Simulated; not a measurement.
## CsCl: computed property card

CsCl:
```cif
data_ClCs
_chemical_formula_sum 'Cs1 Cl1'
_space_group_name_H-M_alt 'Pm-3m'
_space_group_IT_number 221
_space_group_name_Hall '-P 4 2 3'
_cell_length_a 4.14021
_cell_length_b 4.14021
_cell_length_c 4.14021
_cell_angle_alpha 90.000
_cell_angle_beta 90.000
_cell_angle_gamma 90.000
loop_
_atom_site_label
_atom_site_type_symbol
_atom_site_symmetry_multiplicity
_atom_site_Wyckoff_symbol
_atom_site_fract_x
_atom_site_fract_y
_atom_site_fract_z
_atom_site_occupancy
Cs1 Cs 1 a 0.00000 0.00000 0.00000 1
Cl1 Cl 1 b 0.50000 0.50000 0.50000 1
```

Space group Pm-3m (No. 221), CsCl type; conventional cell a = b = c = 4.1402 Å, α = β = γ = 90.00°.

Method: the unnamed program at the r²SCAN level (PAW). Geometry: relaxed at this level of theory. Other levels are named where they apply.

**Cell and energy**

- Volume per atom = 35.48 Å³
- Density = 3.94 g/cm³
- Formation energy from the elements (no fitted shifts) = -2.19 eV/atom

**Electronic structure**

- Band gap = 5.91 eV (direct)
- Valence-band maximum = at Γ
- Conduction-band minimum = at Γ
- Electron effective mass, band 1 of 2 at the edge = 1.3 along [100], 0.78 along [110], 0.56 along [111] (mₑ)
- Electron effective mass, band 2 of 2 at the edge = 0.36 along [100], 0.44 along [110], 0.56 along [111] (mₑ)
- Electron effective mass with spin–orbit coupling, band 1 of 2 at the edge = 1.3 along [100], 0.78 along [110], 0.57 along [111] (mₑ)
- Electron effective mass with spin–orbit coupling, band 2 of 2 at the edge = 0.36 along [100], 0.44 along [110], 0.55 along [111] (mₑ)
- Hole effective mass, band 1 of 3 at the edge = 4.2 along [100], 4.2 along [110], 3.2 along [111] (mₑ)
- Hole effective mass, band 2 of 3 at the edge = 4.2 along [100], 2.8 along [110], 3.2 along [111] (mₑ)
- Hole effective mass, band 3 of 3 at the edge = 0.64 along [100], 0.69 along [110], 0.70 along [111] (mₑ)
- Hole effective mass with spin–orbit coupling, band 1 of 2 at the edge = 3.8 along [100], 3.3 along [110], 3.2 along [111] (mₑ)
- Hole effective mass with spin–orbit coupling, band 2 of 2 at the edge = 0.85 along [100], 0.87 along [110], 0.88 along [111] (mₑ)
- HSE06 gap on the r²SCAN cell = 6.53 eV
- Gap with spin–orbit coupling = 5.85 eV

**Mechanics**

* **Bulk modulus (Birch–Murnaghan fit)**: 18.3 GPa
* **Pressure derivative B′**: 5.2
* **Elastic constants (relaxed ions, GPa)**: C11 = 37.0, C12 = 9.0, C44 = 9.0
* **Mechanical stability**: stable (all eigenvalues of C positive)
* **Hill bulk and shear moduli**: 18.3 and 10.7 GPa
* **Young's modulus**: 27.0 GPa
* **Poisson's ratio**: 0.25
* **Debye temperature from the elastic constants**: 166 K

**Dielectric response**

- Electronic dielectric constant ε∞ (DFPT) = 2.70
- Static dielectric constant ε0 (ions relaxed, cell fixed) = 7.43
- Born charges (a third of the trace) = Cs +1.31, Cl -1.31 e

**Phonons**

- Highest zone-centre frequency (without LO–TO term): 95 cm^-1
- Zone-centre stability: no imaginary mode at Γ
- Dynamical stability on the path: stable (no imaginary branch)
- Zero-point energy: 15.1 meV/atom
- Vibrational entropy at 300 K: 51.0 J/(K·mol of atoms)

**Charges**

Bader charges: Cs +0.85, Cl -0.85 e

Measured values beside these (the calculation is for a static lattice, so differences also hold thermal and zero-point effects unless the basis says static lattice):

| quantity | measured | r²SCAN | basis and source |
|---|---|---|---|
| B₀ (GPa) | 18.2 | 18.3 | room temperature; as given in arXiv:1605.08080 |
| ε∞ | 2.62 | 2.70 | room temperature; 297 K; as given in H. H. Li, Journal of Physical and Chemical Reference Data (1976), doi:10.1063/1.555536 |
| ε0 | 7.20 | 7.43 | room temperature; as given in Jiawang Hong, David Vanderbilt, Physical Review B (2013), arXiv:1307.0132 |
| C11 (GPa) | 36.4 | 37.0 | temperature not stated; as given in Zhong-Li Liu, Ya-Dong Wei, Xiao-Dong Xu et al., Computational Materials Science (2023), arXiv:2002.00005 |
| C12 (GPa) | 8.8 | 9.0 | temperature not stated; as given in Zhong-Li Liu, Ya-Dong Wei, Xiao-Dong Xu et al., Computational Materials Science (2023), arXiv:2002.00005 |
| C44 (GPa) | 8.0 | 9.0 | temperature not stated; as given in Zhong-Li Liu, Ya-Dong Wei, Xiao-Dong Xu et al., Computational Materials Science (2023), arXiv:2002.00005 |
| ω_TO (cm⁻¹) | 106 | 95 | temperature not stated; as given in arXiv:cond-mat/9408044 |
| ΔH_f (eV/atom) | -2.29 | -2.19 | room temperature; 298 K; as given in McBride, Gordon, Reno, NASA TM-4513 (1993) |

Symmetry was held in the r²SCAN relaxation. The references are the lowest solids computed at this level, not always the standard phases (solids in place of the gases). Scalar-relativistic: spin–orbit coupling is off unless named, which matters more the heavier the elements.

Potentials: the earlier of the program's two PAW sets. The files were generated under PBE; for other functionals the program regenerates the frozen cores, and for LDA and PBEsol the local potential too.
